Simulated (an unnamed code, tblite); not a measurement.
2H MoSe2, c axis length

Reference value: 12.927 Å (measured, 300 K, not corrected to a static lattice; as tabulated in arXiv:1605.07067).

| level (code) | value (Å) |
|---|---|
| GFN2-xTB (tblite) | 12.878 |
| LDA (unnamed code) | 12.742 |
| PBE (unnamed code) | 15.036 |
| rVV10 (unnamed code) | ___ |
| PBE0-D4 (unnamed code) | 12.760 |

Q: What belongs in the gaps?

A: 
- rVV10 (unnamed code), value (Å): 13.120

Differences against the reference: GFN2-xTB -0.38 %, LDA -1.43 %, PBE +16.3 %, rVV10 +1.49 %, PBE0-D4 -1.29 %.

The reference is not for a static lattice or low temperature, so close values are not ranked against it. Off by more than 1.75 %, or 2.45 % on the side where a correction would as a rule narrow the miss (bounds picked here): PBE (+16.3 %).

The reference isn't brought to a static lattice, while the calculations are for one, so the differences are not the levels' errors alone. The crystal itself was run without spin with LDA, PBE, rVV10; a magnetic state was not tried in these runs. GFN2-xTB: the method was fitted mainly to molecules. GFN2-xTB: the run uses a supercell at the zone centre in place of a k mesh, and a check of it leaves a pressure of about 1 GPa, which can shift the soft c axis by more than the small difference shown, so that closeness may be chance. LDA: LDA has no dispersion term either, though it tends to give short spacings of layers, chains or molecules. PBE: for a layered or molecular solid the relaxed cell lies over 5 % above the published volume, where the minimum can be shallow. PBE: the cell comes from a level without a dispersion term, which matters for the spacing of layers, chains or molecules. Cutoffs and k meshes differ between the levels. The unnamed code's density-functional and Hartree–Fock values are scalar-relativistic unless marked +SOC, with PAW data made under PBE.

Differences are worked out from the printed values.
